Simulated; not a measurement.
**Cohesive energy of some oxides**

Method: B3LYP (VWN-RPA form) (plane waves, PAW). References are measured values corrected to a static lattice.

Values in eV/atom.

| solid | reference | B3LYP (VWN-RPA form) | error (eV/atom) |
|---|---|---|---|
| rock-salt CdO | 3.23 | 2.58 | -0.65 |
| rock-salt BaO | 5.08 | 4.68 | -0.40 |
| antifluorite Li2O | 4.06 | 3.90 | -0.16 |
| rock-salt MgO | 5.2 | 4.79 | -0.41 |
| wurtzite ZnO | 3.8 | 3.27 | -0.53 |
| rock-salt CaO | 5.53 | 5.18 | -0.35 |

Over these 6 solids the mean error is -0.42 eV/atom, the mean absolute error 0.42 eV/atom (median 0.41 eV/atom), and the worst case rock-salt CdO at -0.65 eV/atom; the value is below the reference in 6 of 6 cases.

All these references are brought to a static lattice.

Spin–orbit coupling is left out, also for the solids with elements from indium on (rock-salt BaO); its size isn't shown.

Differences are worked out from the printed values.

Free atoms are spin-polarised, in the lowest state found; at levels without +SOC their spin–orbit coupling is left out. Each level is taken at its own relaxed cell. The program's density-functional and Hartree–Fock values are scalar-relativistic unless marked +SOC, with PAW data made under PBE.

The program's runs of these crystals have no spin polarisation.

Not in this set, of the oxides with a reference value in our tables and a result at some level: 9 for no value at B3LYP (VWN-RPA form) (not run, a failed fit, an unstable or unbound cell, or a value held back for tests); 3 for a reference at room or unstated temperature; 1 for a high-temperature or high-pressure phase. These can be a level's best or worst cases. At least 3 more with a reference value are held back for tests. Solids without a released value at any level aren't counted. Layered and molecular crystals are counted apart.

References as tabulated in Mejia-Rodriguez and Trickey (2018), arXiv:1807.09216. Worked out here from the CRC Handbook's enthalpies at 298 K, with a Debye model for the thermal and zero-point parts: CdO, BaO, Li2O, ZnO, CaO.
